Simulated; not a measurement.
# AlSiH₂ (quartet): one geometry, many settings at distance Si1–Al2 = 6.455 Å

Aim: run AlSiH₂ (quartet) at one geometry under a spread of methods and options, and see what each costs and gives.

The runs use an electronic-structure code, Gaussian basis; the settings change from run to run.

36 further runs of the same task are left out: 14 for a known fault of the program, 14 that didn't finish, 8 set aside as unsound or not needed.

## Step 1: What is computed

The geometry derives from a PBE0/def2-TZVP stationary point (not a proven minimum). One bond is set to the value named and the two fragments are kept rigid.

4 atoms, charge 0, spin multiplicity 4.

Atoms are counted from 1 here; the program's logs count them from 0.

Bond lengths: Al2–H3 1.583 Å, Al2–H4 1.583 Å. Angles: H3–Al2–H4 125.2°.

## Step 2: CCSD(T) on ROHF/STO-3G

File in.yaml:

```yaml
crystal:
  periodic: [false, false, false]
  atoms:
    - {symbol: Si, position_ang: [0.000000, 0.000000, 5.205575]}
    - {symbol: Al, position_ang: [0.000000, 0.000000, -1.249425]}
    - {symbol: H, position_ang: [0.000000, 1.405470, -1.978075]}
    - {symbol: H, position_ang: [0.000000, -1.405470, -1.978075]}
basis:
  gaussian: {orbitals: STO-3G}
magnetization: {spin_polarized: false, initial_magnetization: 3}
hamiltonian: {pseudopotentials: {relativity: scalar}}
correlation: {method: ccsd_t, electrons: outside_noble_gas}
scf: {lower_state_search: light}
```

Run with:

```bash
$ dft run in.yaml --threads 1 --pin off --events-out ev --progress --plain --max-ram 2393MiB
```

The program printed:

```text
Functional definition: HF
  name "HF"
  cite "Fock, Z. Phys. 61, 126 (1930) doi:10.1007/BF01340294"
  parent pbe
  exchange = exact_x
  correlation = 0
204 factors; integrals over basis functions are off by at most 1.3e-5 eV
mean field evaluation 1: about -14321.3776 eV, gradient 9.1e0 eV
mean field evaluation 2: about -14321.3823 eV, gradient 9.0e0 eV
mean field evaluation 4: about -14322.3076 eV, gradient 7.7e-1 eV
mean field evaluation 8: about -14322.3201 eV, gradient 2.1e-6 eV
mean field evaluation 16: about -14322.3180 eV, gradient 1.1e-2 eV
mean field evaluation 32: about -14322.3152 eV, gradient 5.0e-2 eV
mean field evaluation 64: about -14322.3198 eV, gradient 3.0e-3 eV
mean field evaluation 96: about -14322.3200 eV, gradient 8.0e-3 eV
mean field evaluation 128: about -14322.3148 eV, gradient 1.5e-1 eV
mean field evaluation 160: about -14322.3200 eV, gradient 1.0e-2 eV
mean field evaluation 192: about -14318.8581 eV, gradient 2.5e-2 eV
mean field evaluation 224: about -14318.8589 eV, gradient 1.6e-2 eV
mean field evaluation 256: about -14318.8581 eV, gradient 2.0e-2 eV
mean field -14322.32008587 eV, -526.3355551385 hartree, gradient 2.1e-6 eV, S^2 3.750000; 17 other end points of the search recorded, 0 dependent functions left out
mean field evaluation 288: about -14322.3442 eV, gradient 5.4e-4 eV
mean field evaluation 320: about -14322.3395 eV, gradient 4.1e-2 eV
determinant -14322.32008587 eV, -526.3355551385 hartree, with singles and doubles -14323.74114196 eV, -526.3877779867 hartree
determinant -14322.31909009 eV, -526.3355185441 hartree, with singles and doubles -14323.74024623 eV, -526.3877450692 hartree
determinant -14322.31486741 eV, -526.3353633635 hartree, with singles and doubles -14323.73675334 eV, -526.3876167077 hartree
determinant -14318.87237058 eV, -526.2088539384 hartree, with singles and doubles -14320.73224173 eV, -526.2772029428 hartree
determinant -14318.87207398 eV, -526.2088430387 hartree, with singles and doubles -14320.73200455 eV, -526.2771942265 hartree
determinant -14318.85810098 eV, -526.2083295404 hartree, with singles and doubles -14320.72040957 eV, -526.2767681186 hartree
determinant -14322.32008587 eV, -526.3355551385 hartree, with singles and doubles -14323.74146357 eV, -526.3877898056 hartree
determinant -14322.31909009 eV, -526.3355185441 hartree, with singles and doubles -14323.74056778 eV, -526.3877568860 hartree
determinant -14322.31486741 eV, -526.3353633635 hartree, with singles and doubles -14323.73707549 eV, -526.3876285466 hartree
mean field evaluation 352: about -14322.3201 eV, gradient 1.4e-2 eV
10 core orbitals not correlated: weight in the atoms' cores, before any rotation towards them, 0.999 or more for the frozen orbitals, at most 0.000 for the correlated occupied ones
reference -14322.32008587 eV, -526.3355551385 hartree; 6, 3 occupied and 4, 7 virtual orbitals, 204 factors
second order -0.86030698 eV of doubles, -0.00864308 eV of singles
cycle   1  -1.42138034 eV  change   -2.6e-6 eV  update   1.0e-6
perturbative correction -0.01065112 eV, -0.0003914215 hartree
Total energy: -14323.75211733 eV, -526.3881813241 hartree
Relativity: scalar
```

Run time: 0.69 s. Hardware: 1 thread of Intel Xeon 6975P-C, shared host.

From the report: correlation -1.4320 eV; T1 0.011; largest double amplitude 0.13.

## Step 3: CCSD on UHF/def2-mTZVP

File in.yaml:

```yaml
crystal:
  periodic: [false, false, false]
  atoms:
    - {symbol: Si, position_ang: [0.000000, 0.000000, 5.205575]}
    - {symbol: Al, position_ang: [0.000000, 0.000000, -1.249425]}
    - {symbol: H, position_ang: [0.000000, 1.405470, -1.978075]}
    - {symbol: H, position_ang: [0.000000, -1.405470, -1.978075]}
basis:
  gaussian: {orbitals: def2-mTZVP}
magnetization: {spin_polarized: true, initial_magnetization: 3}
correlation: {method: ccsd, electrons: outside_noble_gas, diis_vectors: 1}
accuracy: high
scf: {lower_state_search: light}
```

The command is unchanged.

The program printed:

```text
Functional definition: HF
  name "HF"
  cite "Fock, Z. Phys. 61, 126 (1930) doi:10.1007/BF01340294"
  parent pbe
  exchange = exact_x
  correlation = 0
773 factors; integrals over basis functions are off by at most 1.4e-8 eV
mean field evaluation 1: about -14471.9710 eV, gradient 7.2e0 eV
mean field evaluation 2: about -14472.0027 eV, gradient 7.3e0 eV
mean field evaluation 4: about -14472.9631 eV, gradient 6.9e-1 eV
mean field evaluation 8: about -14472.9772 eV, gradient 1.8e-1 eV
mean field evaluation 16: about -14472.9784 eV, gradient 7.6e-9 eV
mean field evaluation 32: about -14472.9784 eV, gradient 4.2e-4 eV
mean field evaluation 64: about -14472.9728 eV, gradient 1.3e-5 eV
mean field evaluation 96: about -14472.9717 eV, gradient 4.1e-1 eV
mean field evaluation 128: about -14472.9790 eV, gradient 7.5e-2 eV
mean field evaluation 160: about -14472.9784 eV, gradient 1.3e-2 eV
mean field evaluation 192: about -14472.9746 eV, gradient 8.8e-7 eV
mean field evaluation 224: about -14472.9728 eV, gradient 4.1e-2 eV
mean field evaluation 256: about -14471.2387 eV, gradient 6.8e-4 eV
mean field evaluation 288: about -14468.3584 eV, gradient 9.7e0 eV
mean field evaluation 320: about -14471.2062 eV, gradient 1.7e-2 eV
mean field evaluation 352: about -14471.2376 eV, gradient 1.8e-3 eV
mean field evaluation 384: about -14472.9728 eV, gradient 4.6e-3 eV
mean field evaluation 416: about -14471.2356 eV, gradient 2.4e-1 eV
mean field evaluation 448: about -14470.4170 eV, gradient 3.9e-2 eV
mean field evaluation 480: about -14472.9784 eV, gradient 1.3e-3 eV
mean field evaluation 512: about -14471.2026 eV, gradient 4.5e-1 eV
mean field evaluation 544: about -14471.1794 eV, gradient 2.8e-1 eV
mean field -14472.97836730 eV, -531.8721448613 hartree, gradient 4.1e-8 eV, S^2 3.756690; 18 other end points of the search recorded, 0 dependent functions left out
determinant -14472.97836730 eV, -531.8721448613 hartree, with singles and doubles -14475.89553439 eV, -531.9793487743 hartree
determinant -14472.97461292 eV, -531.8720068904 hartree, with singles and doubles -14475.89030401 eV, -531.9791565616 hartree
determinant -14472.97279701 eV, -531.8719401567 hartree, with singles and doubles -14475.88869103 eV, -531.9790972855 hartree
determinant -14471.23865664 eV, -531.8082116735 hartree, with singles and doubles -14474.38346197 eV, -531.9237811380 hartree
determinant -14471.23761133 eV, -531.8081732594 hartree, with singles and doubles -14474.38225821 eV, -531.9237369006 hartree
determinant -14471.20616638 eV, -531.8070176785 hartree, with singles and doubles -14474.35566088 eV, -531.9227594666 hartree
determinant -14470.41704831 eV, -531.7780181245 hartree, with singles and doubles -14472.30980489 eV, -531.8475756457 hartree
determinant -14472.97836730 eV, -531.8721448613 hartree, with singles and doubles -14475.90011469 eV, -531.9795170973 hartree
determinant -14472.97461292 eV, -531.8720068904 hartree, with singles and doubles -14475.89491494 eV, -531.9793260102 hartree
determinant -14472.97279701 eV, -531.8719401567 hartree, with singles and doubles -14475.89332490 eV, -531.9792675772 hartree
10 core orbitals not correlated: weight in the atoms' cores, before any rotation towards them, 1.000 or more for the frozen orbitals, at most 0.000 for the correlated occupied ones
reference -14472.97836730 eV, -531.8721448613 hartree; 6, 3 occupied and 34, 37 virtual orbitals, 773 factors
second order -2.09986914 eV of doubles, -0.00000000 eV of singles
cycle   1  -2.92174709 eV  change    3.0e-7 eV  update   3.7e-6
cycle   2  -2.92174678 eV  change    3.1e-7 eV  update   2.8e-6
cycle   3  -2.92174679 eV  change   -1.7e-8 eV  update   1.9e-6
cycle   4  -2.92174680 eV  change   -1.1e-8 eV  update   1.3e-6
cycle   5  -2.92174680 eV  change    3.7e-9 eV  update   1.0e-6
cycle   6  -2.92174680 eV  change    3.0e-9 eV  update   8.2e-7
cycle   7  -2.92174679 eV  change    1.1e-8 eV  update   6.3e-7
cycle   8  -2.92174678 eV  change    8.5e-9 eV  update   4.7e-7
cycle   9  -2.92174677 eV  change    5.6e-9 eV  update   3.7e-7
cycle  10  -2.92174679 eV  change   -1.3e-8 eV  update   2.9e-7
cycle  11  -2.92174678 eV  change    5.7e-9 eV  update   2.3e-7
cycle  12  -2.92174679 eV  change   -1.1e-8 eV  update   1.7e-7
cycle  13  -2.92174678 eV  change    7.6e-9 eV  update   1.3e-7
cycle  14  -2.92174678 eV  change    2.4e-9 eV  update   1.1e-7
cycle  15  -2.92174678 eV  change   -4.7e-9 eV  update   8.4e-8
cycle  16  -2.92174678 eV  change  -5.0e-11 eV  update   6.3e-8
cycle  17  -2.92174679 eV  change   -1.8e-9 eV  update   4.9e-8
cycle  18  -2.92174678 eV  change    6.4e-9 eV  update   3.9e-8
cycle  19  -2.92174678 eV  change   -2.1e-9 eV  update   3.2e-8
cycle  20  -2.92174679 eV  change   -8.4e-9 eV  update   2.6e-8
cycle  21  -2.92174683 eV  change   -4.1e-8 eV  update   4.7e-8
cycle  22  -2.92174685 eV  change   -1.4e-8 eV  update   2.2e-8
cycle  23  -2.92174685 eV  change   -1.9e-9 eV  update   1.3e-8
cycle  24  -2.92174685 eV  change   7.0e-10 eV  update   9.7e-9
cycle  25  -2.92174685 eV  change   3.1e-10 eV  update   7.5e-9
cycle  26  -2.92174685 eV  change   9.0e-11 eV  update   6.0e-9
cycle  27  -2.92174685 eV  change   1.9e-11 eV  update   4.8e-9
cycle  28  -2.92174685 eV  change  -2.8e-11 eV  update   3.8e-9
cycle  29  -2.92174685 eV  change  -2.5e-11 eV  update   2.9e-9
cycle  30  -2.92174685 eV  change  -1.9e-11 eV  update   2.3e-9
cycle  31  -2.92174685 eV  change  -2.1e-11 eV  update   1.9e-9
cycle  32  -2.92174685 eV  change  -2.1e-11 eV  update   1.5e-9
cycle  33  -2.92174685 eV  change  -1.0e-11 eV  update   1.2e-9
cycle  34  -2.92174685 eV  change  -7.2e-12 eV  update  9.1e-10
Total energy: -14475.90011415 eV, -531.9795170774 hartree
```

Run time: 7 s. Hardware: 1 thread of Intel Xeon 6975P-C, shared host.

From the report: ⟨S²⟩ of the determinant 3.757 (pure quartet: 3.75); correlation -2.9217 eV; T1 0.013; largest double amplitude 0.09.

## Step 4: MRCISD+Q(3,6)/6-31G

File in.yaml:

```yaml
crystal:
  periodic: [false, false, false]
  atoms:
    - {symbol: Si, position_ang: [0.000000, 0.000000, 5.205575]}
    - {symbol: Al, position_ang: [0.000000, 0.000000, -1.249425]}
    - {symbol: H, position_ang: [0.000000, 1.405470, -1.978075]}
    - {symbol: H, position_ang: [0.000000, -1.405470, -1.978075]}
basis:
  gaussian: {orbitals: 6-31G}
magnetization: {spin_polarized: false, initial_magnetization: 3}
correlation: {method: fic_mrcisd_q, electrons: valence, active_space: {window: {electrons: 3, orbitals: 6}}}
```

Same command.

The program printed:

```text
Functional definition: HF
  name "HF"
  cite "Fock, Z. Phys. 61, 126 (1930) doi:10.1007/BF01340294"
  parent pbe
  exchange = exact_x
  correlation = 0
342 factors; integrals over basis functions are off by at most 2.8e-4 eV
mean field evaluation 1: about -14470.5906 eV, gradient 6.8e0 eV
mean field evaluation 2: about -14470.5928 eV, gradient 6.8e0 eV
mean field evaluation 4: about -14471.4569 eV, gradient 4.4e-1 eV
mean field evaluation 8: about -14471.4614 eV, gradient 7.2e-4 eV
mean field evaluation 16: about -14471.4576 eV, gradient 2.4e-6 eV
mean field evaluation 32: about -14471.4599 eV, gradient 5.5e-2 eV
mean field evaluation 64: about -14471.4576 eV, gradient 1.7e-3 eV
mean field evaluation 96: about -14471.4614 eV, gradient 5.0e-3 eV
mean field evaluation 128: about -14471.4550 eV, gradient 6.7e-1 eV
mean field -14471.46137483 eV, -531.8163964160 hartree, gradient 3.1e-6 eV, S^2 3.750000; 13 other end points of the search recorded, 0 dependent functions left out
reference -14471.46137483 eV, -531.8163964160 hartree; 16, 13 occupied and 14, 17 virtual orbitals, 342 factors
state -14471.49673090 eV, -531.8176957278 hartree
contracted CI cycle   1: correlation 0.00000000 eV, 0.0000000000 hartree, residual 7.78e0 eV
contracted CI cycle   2: correlation -1.63663853 eV, -0.0601453567 hartree, residual 1.57e0 eV
contracted CI cycle   3: correlation -1.72679713 eV, -0.0634586239 hartree, residual 4.77e-1 eV
contracted CI cycle   4: correlation -1.73395915 eV, -0.0637218236 hartree, residual 1.26e-1 eV
contracted CI cycle   5: correlation -1.73446107 eV, -0.0637402685 hartree, residual 3.86e-2 eV
contracted CI cycle   6: correlation -1.73450803 eV, -0.0637419946 hartree, residual 1.06e-2 eV
contracted CI cycle   7: correlation -1.73451163 eV, -0.0637421266 hartree, residual 3.59e-3 eV
contracted CI cycle   8: correlation -1.73451199 eV, -0.0637421401 hartree, residual 1.35e-3 eV
state -14471.49673090 eV, -531.8176957278 hartree; corrected -14473.34022020 eV, -531.8854427099 hartree
WARN: 1 active orbitals are nearly empty or full. The corrections depend on them more than the energy does, and are more stable in an active space without them
Total energy: -14473.34022020 eV, -531.8854427099 hartree
```

It took 4.6 s on 1 thread of Intel Xeon 6975P-C, shared host.

From the report: 8 determinants; active occupations 1.00, 1.00, 1.00, 0.00, 0.00, 0.00. The report marks this result as in doubt.

## Step 5: CCSD on UHF/cc-pVDZ

File in.yaml:

```yaml
crystal:
  periodic: [false, false, false]
  atoms:
    - {symbol: Si, position_ang: [0.000000, 0.000000, 5.205575]}
    - {symbol: Al, position_ang: [0.000000, 0.000000, -1.249425]}
    - {symbol: H, position_ang: [0.000000, 1.405470, -1.978075]}
    - {symbol: H, position_ang: [0.000000, -1.405470, -1.978075]}
basis:
  gaussian: {orbitals: cc-pVDZ}
magnetization: {spin_polarized: true, initial_magnetization: 3}
correlation: {method: ccsd, electrons: outside_noble_gas}
output: {forces: true}
```

Same command.

The program printed:

```text
Functional definition: HF
  name "HF"
  cite "Fock, Z. Phys. 61, 126 (1930) doi:10.1007/BF01340294"
  parent pbe
  exchange = exact_x
  correlation = 0
451 factors; integrals over basis functions are off by at most 1.0e-3 eV
mean field evaluation 1: about -14472.1341 eV, gradient 7.1e0 eV
mean field evaluation 2: about -14472.1355 eV, gradient 7.1e0 eV
mean field evaluation 4: about -14473.0501 eV, gradient 6.4e-1 eV
mean field evaluation 8: about -14473.0635 eV, gradient 4.2e-3 eV
mean field evaluation 16: about -14473.0630 eV, gradient 1.3e-1 eV
mean field evaluation 32: about -14473.0572 eV, gradient 6.8e-3 eV
mean field evaluation 64: about -14473.0556 eV, gradient 6.4e-2 eV
mean field evaluation 96: about -14473.0618 eV, gradient 7.5e-3 eV
mean field evaluation 128: about -14473.0635 eV, gradient 1.3e-2 eV
mean field evaluation 160: about -14473.0555 eV, gradient 2.0e-6 eV
mean field evaluation 192: about -14471.1314 eV, gradient 2.9e0 eV
mean field evaluation 224: about -14473.0439 eV, gradient 6.3e-1 eV
mean field evaluation 256: about -14471.1586 eV, gradient 2.4e0 eV
mean field evaluation 288: about -14472.9662 eV, gradient 2.3e0 eV
mean field evaluation 320: about -14471.3083 eV, gradient 8.2e-2 eV
mean field evaluation 352: about -14472.9671 eV, gradient 2.3e0 eV
mean field evaluation 384: about -14471.3072 eV, gradient 8.2e-2 eV
mean field evaluation 416: about -14473.0541 eV, gradient 1.6e-2 eV
mean field -14473.06354451 eV, -531.8752750660 hartree, gradient 6.1e-6 eV, S^2 3.763995; 18 other end points of the search recorded, 0 dependent functions left out
determinant -14473.06354451 eV, -531.8752750660 hartree, with singles and doubles -14476.85164441 eV, -532.0144851696 hartree
determinant -14473.05720604 eV, -531.8750421315 hartree, with singles and doubles -14476.84554820 eV, -532.0142611379 hartree
determinant -14473.05550130 eV, -531.8749794835 hartree, with singles and doubles -14476.84406446 eV, -532.0142066115 hartree
determinant -14471.30859532 eV, -531.8107818728 hartree, with singles and doubles -14475.29126763 eV, -531.9571423806 hartree
determinant -14471.30753342 eV, -531.8107428485 hartree, with singles and doubles -14475.29014118 eV, -531.9571009845 hartree
determinant -14471.27696522 eV, -531.8096194881 hartree, with singles and doubles -14475.26379012 eV, -531.9561326007 hartree
determinant -14470.44476733 eV, -531.7790367795 hartree, with singles and doubles -14473.11840883 eV, -531.8772912923 hartree
determinant -14473.06354451 eV, -531.8752750660 hartree, with singles and doubles -14476.85176407 eV, -532.0144895669 hartree
determinant -14473.05720604 eV, -531.8750421315 hartree, with singles and doubles -14476.84570889 eV, -532.0142670434 hartree
determinant -14473.05550130 eV, -531.8749794835 hartree, with singles and doubles -14476.84423163 eV, -532.0142127549 hartree
10 core orbitals not correlated: weight in the atoms' cores, before any rotation towards them, 1.000 or more for the frozen orbitals, at most 0.000 for the correlated occupied ones
reference -14473.06354451 eV, -531.8752750660 hartree; 6, 3 occupied and 30, 33 virtual orbitals, 451 factors
second order -2.74305508 eV of doubles, -0.00000000 eV of singles
cycle   1  -3.78821864 eV  change    9.1e-7 eV  update   3.7e-6
cycle   2  -3.78821648 eV  change    2.2e-6 eV  update   2.8e-6
cycle   3  -3.78821465 eV  change    1.8e-6 eV  update   1.9e-6
cycle   4  -3.78821495 eV  change   -3.0e-7 eV  update   6.5e-7
cycle   5  -3.78821558 eV  change   -6.3e-7 eV  update   3.3e-7
cycle   6  -3.78821579 eV  change   -2.1e-7 eV  update   1.1e-7
cycle   7  -3.78821589 eV  change   -1.0e-7 eV  update   5.8e-8
cycle   8  -3.78821587 eV  change    2.4e-8 eV  update   2.8e-8
cycle   9  -3.78821586 eV  change    1.3e-8 eV  update   1.8e-8
cycle  10  -3.78821585 eV  change    9.0e-9 eV  update   1.6e-8
cycle  11  -3.78821584 eV  change    1.0e-8 eV  update   1.0e-8
cycle  12  -3.78821584 eV  change   -8.4e-9 eV  update   1.1e-8
cycle  13  -3.78821584 eV  change    5.6e-9 eV  update   8.9e-9
cycle  14  -3.78821584 eV  change    2.1e-9 eV  update   6.8e-9
cycle  15  -3.78821584 eV  change   -1.8e-9 eV  update   1.1e-8
cycle  16  -3.78821584 eV  change   1.6e-10 eV  update   7.1e-9
cycle  17  -3.78821584 eV  change  -1.3e-10 eV  update   5.9e-9
cycle  18  -3.78821584 eV  change  -5.6e-10 eV  update   7.9e-9
cycle  19  -3.78821584 eV  change  -7.5e-10 eV  update   5.6e-9
cycle  20  -3.78821584 eV  change  -5.3e-10 eV  update   8.0e-9
cycle  21  -3.78821584 eV  change   4.1e-10 eV  update   6.0e-9
cycle  22  -3.78821584 eV  change  -7.2e-11 eV  update   8.4e-9
cycle  23  -3.78821584 eV  change    1.6e-9 eV  update   4.9e-9
cycle  24  -3.78821584 eV  change  -3.2e-10 eV  update   7.4e-9
cycle  25  -3.78821584 eV  change   1.3e-10 eV  update   5.2e-9
cycle  26  -3.78821584 eV  change  -1.3e-10 eV  update   6.5e-9
cycle  27  -3.78821584 eV  change   1.7e-10 eV  update   4.3e-9
cycle  28  -3.78821584 eV  change  -1.7e-10 eV  update   4.7e-9
cycle   1  -3.78821563 eV  update   7.4e-8
cycle   2  -3.78821557 eV  change    6.4e-8 eV  update   2.5e-8
cycle   3  -3.78821556 eV  change    1.1e-8 eV  update   6.8e-9
cycle   4  -3.78821555 eV  change    2.8e-9 eV  update   2.0e-9
the calculation of the forces begins
Total energy: -14476.85176007 eV, -532.0144894199 hartree
Atom 0 at     0.000000     0.000000     5.205575 Å, force    -0.000000    -0.000000    -0.006857 eV/Å
Atom 1 at     0.000000     0.000000    -1.249425 Å, force     0.000000    -0.000000     0.525341 eV/Å
Atom 2 at     0.000000     1.405470    -1.978075 Å, force    -0.000000     0.120503    -0.259242 eV/Å
Atom 3 at     0.000000    -1.405470    -1.978075 Å, force    -0.000000    -0.120503    -0.259242 eV/Å
Dipole moment:    -0.000000     0.000000     0.021078 e Å
```

Run time: 5 s. Hardware: 1 thread of Intel Xeon 6975P-C, shared host.

From the report: ⟨S²⟩ of the determinant 3.764 (pure quartet: 3.75); correlation -3.7882 eV; T1 0.012; largest double amplitude 0.10.

(Continued in part 2 of 2.)
